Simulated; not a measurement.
## Property card for ZrAl3

ZrAl3:
```yaml
crystal:
  lattice:
    - [-1.99272, 1.99272, 8.58733]
    - [1.99272, -1.99272, 8.58733]
    - [1.99272, 1.99272, -8.58733]
  atoms:
    - { symbol: Al, position: [0.50000, 0.00000, 0.50000] }
    - { symbol: Al, position: [0.00000, 0.50000, 0.50000] }
    - { symbol: Al, position: [0.75000, 0.25000, 0.50000] }
    - { symbol: Al, position: [0.25000, 0.75000, 0.50000] }
    - { symbol: Al, position: [0.37463, 0.37463, 0.00000] }
    - { symbol: Al, position: [0.62537, 0.62537, 0.00000] }
    - { symbol: Zr, position: [0.11876, 0.11876, 0.00000] }
    - { symbol: Zr, position: [0.88124, 0.88124, 0.00000] }
```

Space group I4/mmm (No. 139); conventional cell a = b = 3.9854 Å, c = 17.1747 Å, α = β = γ = 90.00°.

Method: the unnamed program at the PBEsol level (PAW). Geometry: relaxed at this level of theory. Other levels are named where they apply.

Cell and energy:

- Volume per atom: 17.05 Å³
- Density: 4.19 g/cm³
- Formation energy from the elements (no fitted shifts): -0.50 eV/atom

Electronic structure:

- Electronic character: metallic (no gap)
- Density of states at the Fermi level: 0.26 states/eV per atom (mean over ±0.08 eV)
- Gap with spin–orbit coupling: none (metallic)

Mechanics:

Bulk modulus (Birch–Murnaghan fit): 108 GPa
Pressure derivative B′: 4.0

Charges:

- Bader charges: Al -0.25 to -0.17, Zr +0.60 e

Measured values beside these (the calculation is for a static lattice, so differences also hold thermal and zero-point effects unless the basis says static lattice):

| quantity | measured | PBEsol | basis and source |
|---|---|---|---|
| ΔH_f (eV/atom) | -0.50 | -0.50 | room temperature; 298 K; as given in Amanda Wang, Ryan Kingsbury, Matthew McDermott et al., Scientific Reports (2021), doi:10.1038/s41598-021-94550-5 |

The workflow started from an entry of the Crystallography Open Database (COD). Its standing as an ambient phase is unchecked. The PBEsol relaxation kept the symmetry of its start; whether a distortion lowers the energy is not shown. The run is not spin-polarised. Axis ratios of metals converge slowly with the k-mesh, so a and c are less sure than the volume. The references are the lowest solids computed at this level, not always the standard phases. Scalar-relativistic: spin–orbit coupling is off unless named, which matters more the heavier the elements.

Potentials: the later of the program's two PAW sets.
